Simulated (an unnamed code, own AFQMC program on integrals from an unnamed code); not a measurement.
# BSiH₃ (triplet): AFQMC on the coupled-cluster ladder at distance Si1–B2 = 3.094 Å, cc-pVDZ, part 2 of 2

unnamed code, Gaussian basis, and an in-house AFQMC program on its integrals; all values are calculated; cc-pVDZ, frozen cores.

### Step 10. Phaseless AFQMC, single-determinant trial on UHF

It reads the integrals that the CCSD(T) run on this determinant wrote.

Launch:

```sh
$ afqmc ham --method phaseless --trial hf --walkers 120 --populations 1 --least-time 40 --time-step 0.005 --steps-per-block 20 --equilibration-blocks 160 --max-blocks 600 --target-error 0.00228 --factor-cut 1e-05 --start spin_pure --seed 7923 --taylor-order 6
```

Standard output:

```text
orbitals 41  electrons 6 4  factors 302 of 449
reference energy -315.19115624 Eh
CCSD correlation -0.18037085 Eh in 18 cycles, weight of the determinant in the CISD state 0.8425
energy of the start -315.193192 Eh
 block  time / (1/Eh)  mean weight  energy / Eh
     1     0.100  1.0013  -315.222959
     2     0.200  1.0016  -315.247945
     3     0.300  1.0023  -315.266201
     4     0.400  1.0007  -315.279317
     5     0.500  1.0020  -315.294828
     6     0.600  1.0005  -315.303753
     7     0.700  1.0003  -315.315089
     8     0.800  1.0005  -315.330020
     9     0.900  1.0006  -315.338513
    10     1.000  1.0011  -315.342090
    15     1.500  0.9987  -315.362387
    29     2.900  0.9989  -315.374656
    43     4.300  0.9996  -315.381905
    57     5.700  0.9999  -315.377954
    71     7.100  1.0000  -315.375690
    85     8.500  0.9992  -315.392426
    99     9.900  0.9999  -315.357796
   113    11.300  1.0008  -315.371879
   127    12.700  1.0002  -315.364408
   141    14.100  0.9994  -315.367293
   155    15.500  0.9996  -315.388533
   169    16.900  1.0006  -315.382392
   183    18.300  1.0008  -315.369725
   197    19.700  1.0008  -315.384953
   211    21.100  1.0005  -315.369582
   225    22.500  0.9992  -315.389019
   239    23.900  1.0012  -315.376547
   253    25.300  1.0000  -315.375165
   267    26.700  1.0018  -315.373916
   281    28.100  1.0001  -315.371966
   295    29.500  1.0016  -315.386245
   309    30.900  0.9998  -315.373441
   323    32.300  0.9997  -315.370003
   337    33.700  0.9986  -315.356309
   351    35.100  1.0004  -315.365921
   365    36.500  1.0013  -315.370946
   379    37.900  0.9993  -315.368850
   393    39.300  0.9991  -315.367331
   407    40.700  1.0003  -315.377656
   421    42.100  0.9992  -315.384597
   435    43.500  1.0005  -315.400763
   449    44.900  1.0024  -315.408359
   463    46.300  0.9992  -315.383382
   477    47.700  0.9999  -315.373837
   491    49.100  0.9985  -315.389106
   505    50.500  1.0035  -315.383682
   519    51.900  0.9992  -315.386924
   533    53.300  1.0005  -315.367725
   547    54.700  1.0004  -315.370557
blocks merged  error / Eh  count
     1  0.000595  400
     2  0.000814  200
     4  0.001105  100
     8  0.001481  50
    16  0.001921  25
    32  0.002517  12
energy -315.378582 +/- 0.001921 Eh
```

Energy -8581.8884 ± 0.0523 eV. The run doesn't count as converged. Caveats: constraint bias not in the error; error not settled; halves of the run differ. The error still grows with block length (0.0403 to 0.0685 eV), so the bar may be too small.

### Step 11. CCSD(T) on ROHF

File in.yaml:

```yaml
crystal:
  periodic: [false, false, false]
  atoms:
    - {symbol: Si, position_ang: [0.000000, -0.118077, 0.948424]}
    - {symbol: B, position_ang: [0.000000, 0.162875, -2.132793]}
    - {symbol: H, position_ang: [0.000000, 1.062854, 1.870293]}
    - {symbol: H, position_ang: [0.000000, 1.274512, -2.578144]}
    - {symbol: H, position_ang: [0.000000, -0.794196, -2.843298]}
basis:
  gaussian: {orbitals: cc-pVDZ}
magnetization: {spin_polarized: false, initial_magnetization: 2}
correlation: {method: ccsd_t, electrons: outside_noble_gas, hamiltonian_folder: ham}
```

Launch:

```sh
$ dft run in.yaml --threads 1 --pin off --events-out ev --progress --plain --max-ram 1382MiB
```

Standard output:

```text
Functional definition: HF
  name "HF"
  cite "Fock, Z. Phys. 61, 126 (1930) doi:10.1007/BF01340294"
  parent pbe
  exchange = exact_x
  correlation = 0
449 factors; integrals over basis functions are off by at most 1.3e-3 eV
mean field evaluation 1: about -8574.9952 eV, gradient 1.1e1 eV
mean field evaluation 2: about -8575.0129 eV, gradient 1.1e1 eV
mean field evaluation 4: about -8576.3246 eV, gradient 1.7e0 eV
mean field evaluation 8: about -8576.4203 eV, gradient 8.1e-1 eV
mean field evaluation 16: about -8576.4769 eV, gradient 2.0e-4 eV
mean field evaluation 32: about -8573.8869 eV, gradient 5.0e0 eV
mean field evaluation 64: about -8576.0805 eV, gradient 9.9e-1 eV
mean field evaluation 96: about -8574.4579 eV, gradient 1.0e1 eV
mean field evaluation 128: about -8573.3944 eV, gradient 2.2e-1 eV
mean field evaluation 160: about -8574.6778 eV, gradient 1.0e-2 eV
mean field evaluation 192: about -8575.3032 eV, gradient 8.1e-2 eV
mean field evaluation 224: about -8572.8261 eV, gradient 1.2e-1 eV
mean field evaluation 256: about -8573.5143 eV, gradient 9.7e0 eV
mean field evaluation 288: about -8573.3941 eV, gradient 5.6e-3 eV
mean field evaluation 320: about -8572.9966 eV, gradient 5.3e0 eV
mean field evaluation 352: about -8572.0714 eV, gradient 1.5e-2 eV
mean field evaluation 384: about -8569.9196 eV, gradient 2.3e-2 eV
mean field evaluation 416: about -8572.8124 eV, gradient 6.8e-1 eV
mean field evaluation 448: about -8573.7903 eV, gradient 6.4e0 eV
mean field evaluation 480: about -8575.2669 eV, gradient 2.4e-1 eV
mean field -8576.47686819 eV, -315.1797115612 hartree, gradient 4.4e-6 eV, S^2 2.000000; 11 other end points of the search recorded, 0 dependent functions left out
mean field evaluation 512: about -8575.8073 eV, gradient 2.0e-3 eV
determinant -8576.47686819 eV, -315.1797115612 hartree, with singles and doubles -8581.68822984 eV, -315.3712255693 hartree
determinant -8575.64885556 eV, -315.1492826584 hartree, with singles and doubles -8580.71747148 eV, -315.3355508576 hartree
determinant -8575.30336035 eV, -315.1365859433 hartree, with singles and doubles -8581.17734819 eV, -315.3524510149 hartree
determinant -8574.67779982 eV, -315.1135970182 hartree, with singles and doubles -8579.93571983 eV, -315.3068220145 hartree
determinant -8573.39405805 eV, -315.0664203780 hartree, with singles and doubles -8579.57491430 eV, -315.2935626557 hartree
determinant -8576.47686819 eV, -315.1797115612 hartree, with singles and doubles -8581.69653485 eV, -315.3715307728 hartree
determinant -8575.30336035 eV, -315.1365859433 hartree, with singles and doubles -8581.36148346 eV, -315.3592178613 hartree
mean field evaluation 544: about -8576.4678 eV, gradient 4.1e-1 eV
6 core orbitals not correlated: weight in the atoms' cores, before any rotation towards them, 1.000 or more for the frozen orbitals, at most 0.000 for the correlated occupied ones
reference -8576.47686819 eV, -315.1797115612 hartree; 6, 4 occupied and 35, 37 virtual orbitals, 449 factors
second order -3.82241148 eV of doubles, -0.09884517 eV of singles
cycle   1  -5.21967256 eV  change   -5.9e-6 eV  update   4.9e-6
perturbative correction -0.13646384 eV, -0.0050149537 hartree
Total energy: -8581.83300459 eV, -315.3765459433 hartree
```

Wall time 10 s (1 thread of Arm Neoverse N1, shared host).

From the report: correlation -5.3561 eV; T1 0.062; largest double amplitude 0.10.

This run also writes the integrals to the folder ham.

### Step 12. CCSDT(Q) on ROHF

Changes to in.yaml since step 11:

```diff
@@ -11,2 +11,2 @@
 magnetization: {spin_polarized: false, initial_magnetization: 2}
-correlation: {method: ccsd_t, electrons: outside_noble_gas, hamiltonian_folder: ham}
+correlation: {method: ccsdt_q, electrons: outside_noble_gas}
```

Same command.

Standard output:

```text
Functional definition: HF
  name "HF"
  cite "Fock, Z. Phys. 61, 126 (1930) doi:10.1007/BF01340294"
  parent pbe
  exchange = exact_x
  correlation = 0
876 factors; integrals over basis functions are off by at most 2.0e-7 eV
mean field evaluation 1: about -8574.9956 eV, gradient 1.1e1 eV
mean field evaluation 2: about -8575.0127 eV, gradient 1.1e1 eV
mean field evaluation 4: about -8576.3246 eV, gradient 1.7e0 eV
mean field evaluation 8: about -8576.4204 eV, gradient 8.1e-1 eV
mean field evaluation 16: about -8576.4769 eV, gradient 2.0e-4 eV
mean field evaluation 32: about -8573.8875 eV, gradient 5.0e0 eV
mean field evaluation 64: about -8576.0804 eV, gradient 9.9e-1 eV
mean field evaluation 96: about -8574.4582 eV, gradient 1.0e1 eV
mean field evaluation 128: about -8573.3945 eV, gradient 2.3e-1 eV
mean field evaluation 160: about -8574.6778 eV, gradient 1.0e-2 eV
mean field evaluation 192: about -8575.3032 eV, gradient 8.1e-2 eV
mean field evaluation 224: about -8572.8261 eV, gradient 1.2e-1 eV
mean field evaluation 256: about -8573.5147 eV, gradient 9.7e0 eV
mean field evaluation 288: about -8573.3941 eV, gradient 5.6e-3 eV
mean field evaluation 320: about -8572.9971 eV, gradient 5.3e0 eV
mean field evaluation 352: about -8572.0714 eV, gradient 1.5e-2 eV
mean field evaluation 384: about -8569.9196 eV, gradient 2.3e-2 eV
mean field evaluation 416: about -8572.8123 eV, gradient 6.8e-1 eV
mean field evaluation 448: about -8573.7343 eV, gradient 7.0e0 eV
mean field evaluation 480: about -8575.2688 eV, gradient 2.3e-1 eV
mean field -8576.47688896 eV, -315.1797123246 hartree, gradient 4.3e-6 eV, S^2 2.000000; 11 other end points of the search recorded, 0 dependent functions left out
mean field evaluation 512: about -8575.8073 eV, gradient 1.9e-3 eV
determinant -8576.47688896 eV, -315.1797123246 hartree, with singles and doubles -8581.68824642 eV, -315.3712261788 hartree
determinant -8575.64887414 eV, -315.1492833412 hartree, with singles and doubles -8580.71748967 eV, -315.3355515262 hartree
determinant -8575.30338533 eV, -315.1365868616 hartree, with singles and doubles -8581.17734395 eV, -315.3524508593 hartree
determinant -8574.67783491 eV, -315.1135983075 hartree, with singles and doubles -8579.93575424 eV, -315.3068232790 hartree
determinant -8573.39407442 eV, -315.0664209797 hartree, with singles and doubles -8579.57475686 eV, -315.2935568700 hartree
determinant -8576.47688896 eV, -315.1797123246 hartree, with singles and doubles -8581.69655014 eV, -315.3715313349 hartree
determinant -8575.30338533 eV, -315.1365868616 hartree, with singles and doubles -8581.36149129 eV, -315.3592181491 hartree
mean field evaluation 544: about -8576.4679 eV, gradient 4.1e-1 eV
6 core orbitals not correlated: weight in the atoms' cores, before any rotation towards them, 1.000 or more for the frozen orbitals, at most 0.000 for the correlated occupied ones
reference -8576.47688896 eV, -315.1797123246 hartree; 6, 4 occupied and 35, 37 virtual orbitals, 876 factors
second order -3.82243903 eV of doubles, -0.09884479 eV of singles
cycle   1  -4.75946574 eV  change   -8.4e-1 eV  update   8.7e-2
cycle   2  -5.21338327 eV  change   -4.5e-1 eV  update   4.6e-2
cycle   3  -5.28227745 eV  change   -6.9e-2 eV  update   3.2e-2
cycle   4  -5.33370725 eV  change   -5.1e-2 eV  update   2.5e-2
cycle   5  -5.37180324 eV  change   -3.8e-2 eV  update   1.9e-2
cycle   6  -5.39854717 eV  change   -2.7e-2 eV  update   1.2e-2
cycle   7  -5.41400534 eV  change   -1.5e-2 eV  update   5.9e-3
cycle   8  -5.42103298 eV  change   -7.0e-3 eV  update   3.1e-3
cycle   9  -5.42166205 eV  change   -6.3e-4 eV  update   1.7e-3
cycle  10  -5.42132490 eV  change    3.4e-4 eV  update   9.8e-4
cycle  11  -5.42148727 eV  change   -1.6e-4 eV  update   6.3e-4
cycle  12  -5.42236353 eV  change   -8.8e-4 eV  update   4.1e-4
cycle  13  -5.42269728 eV  change   -3.3e-4 eV  update   2.5e-4
cycle  14  -5.42283821 eV  change   -1.4e-4 eV  update   1.4e-4
cycle  15  -5.42282165 eV  change    1.7e-5 eV  update   8.1e-5
cycle  16  -5.42279948 eV  change    2.2e-5 eV  update   5.5e-5
cycle  17  -5.42284689 eV  change   -4.7e-5 eV  update   2.9e-5
cycle  18  -5.42287505 eV  change   -2.8e-5 eV  update   1.7e-5
cycle  19  -5.42288903 eV  change   -1.4e-5 eV  update   1.2e-5
cycle  20  -5.42288794 eV  change    1.1e-6 eV  update   8.5e-6
cycle  21  -5.42288151 eV  change    6.4e-6 eV  update   6.3e-6
cycle  22  -5.42287553 eV  change    6.0e-6 eV  update   4.6e-6
cycle  23  -5.42287695 eV  change   -1.4e-6 eV  update   2.9e-6
cycle  24  -5.42287879 eV  change   -1.8e-6 eV  update   1.9e-6
cycle  25  -5.42288030 eV  change   -1.5e-6 eV  update   1.1e-6
cycle  26  -5.42288049 eV  change   -1.8e-7 eV  update   5.8e-7
perturbative correction -0.01210347 eV, -0.0004447943 hartree
Total energy: -8581.91187292 eV, -315.3794443011 hartree
```

Wall time 65 s (1 thread of Arm Neoverse N1, shared host); peak memory 0.42 GiB.

From the report: correlation -5.4350 eV; T1 0.074; largest double amplitude 0.14.

### Step 13. Phaseless AFQMC, single-determinant trial on ROHF

It reads the integrals that the CCSD(T) run on this determinant wrote.

Launch:

```sh
$ afqmc ham --method phaseless --trial hf --walkers 120 --populations 1 --least-time 40 --time-step 0.005 --steps-per-block 20 --equilibration-blocks 160 --max-blocks 600 --target-error 0.00228 --factor-cut 1e-05 --start spin_pure --seed 7923 --taylor-order 6
```

Standard output:

```text
orbitals 41  electrons 6 4  factors 302 of 449
reference energy -315.17971156 Eh
CCSD correlation -0.19181928 Eh in 17 cycles, weight of the determinant in the CISD state 0.8025
energy of the start -315.179712 Eh
 block  time / (1/Eh)  mean weight  energy / Eh
     1     0.100  1.0016  -315.210077
     2     0.200  1.0016  -315.235277
     3     0.300  1.0021  -315.255489
     4     0.400  1.0006  -315.266564
     5     0.500  1.0022  -315.283609
     6     0.600  1.0011  -315.295478
     7     0.700  1.0004  -315.307671
     8     0.800  1.0007  -315.323359
     9     0.900  1.0006  -315.328263
    10     1.000  1.0007  -315.331928
    15     1.500  0.9985  -315.353972
    29     2.900  0.9986  -315.367709
    43     4.300  0.9996  -315.374442
    57     5.700  1.0003  -315.360798
    71     7.100  1.0003  -315.377457
    85     8.500  0.9996  -315.371882
    99     9.900  1.0012  -315.389761
   113    11.300  1.0013  -315.380450
   127    12.700  1.0008  -315.356370
   141    14.100  0.9993  -315.358629
   155    15.500  1.0010  -315.388470
   169    16.900  0.9998  -315.361042
   183    18.300  1.0005  -315.361343
   197    19.700  1.0003  -315.381254
   211    21.100  1.0009  -315.373591
   225    22.500  1.0002  -315.390770
   239    23.900  1.0011  -315.371337
   253    25.300  0.9995  -315.354443
   267    26.700  1.0016  -315.371592
   281    28.100  1.0008  -315.383260
   295    29.500  1.0015  -315.368716
   309    30.900  1.0002  -315.375893
   323    32.300  0.9995  -315.368650
   337    33.700  0.9987  -315.351920
   351    35.100  0.9998  -315.388961
   365    36.500  1.0018  -315.370363
   379    37.900  1.0002  -315.365961
   393    39.300  0.9986  -315.380045
   407    40.700  1.0000  -315.382805
   421    42.100  0.9988  -315.384099
   435    43.500  1.0011  -315.400264
   449    44.900  1.0020  -315.403868
   463    46.300  0.9988  -315.372846
   477    47.700  0.9999  -315.366135
   491    49.100  1.0003  -315.357683
   505    50.500  1.0030  -315.360594
   519    51.900  1.0008  -315.357821
   533    53.300  0.9999  -315.338844
   547    54.700  0.9998  -315.367822
blocks merged  error / Eh  count
     1  0.000622  400
     2  0.000839  200
     4  0.001103  100
     8  0.001474  50
    16  0.001676  25
    32  0.002251  12
energy -315.374303 +/- 0.001676 Eh
```

Energy -8581.7720 ± 0.0456 eV. Caveats: constraint bias not in the error. The error still grows with block length (0.0401 to 0.0613 eV), so the bar may be too small.

### Step 14. All levels side by side

On the ROHF determinant, counted from CCSDT(Q) (a yardstick, not exact):

```tsv
level	energy (eV)	from CCSDT(Q) (meV)	statistical error (meV)
HF	-8576.4769	+5435.0	
MP2	-8580.3981	+1513.7	
CCSD	-8581.6965	+215.3	
CCSD(T)	-8581.8330	+78.9	
CCSDT(Q)	-8581.9119	0.0	
Phaseless AFQMC, single-determinant trial, step 0.005, 120 walkers	-8581.7720	+139.9	45.6
```

The functionals' totals stand on their own zeros and serve differences with other points: PBE -8591.587 eV; r2SCAN -8595.680 eV; PBE0 -8592.505 eV; B3LYP -8597.780 eV; wB97M-V -8595.440 eV; B2PLYP -8592.462 eV.

### Step 15. Results

The summary covers parts 1 to 2.

| quantity | value |
| --- | --- |
| CCSD(T) on ROHF from CCSDT(Q) | +78.9 meV |
| Phaseless AFQMC, single-determinant trial on ROHF from CCSDT(Q) | +139.9 ± 45.6 meV |

In words: Error bars are statistical and leave out the constraint, the time step and what remains of the start.
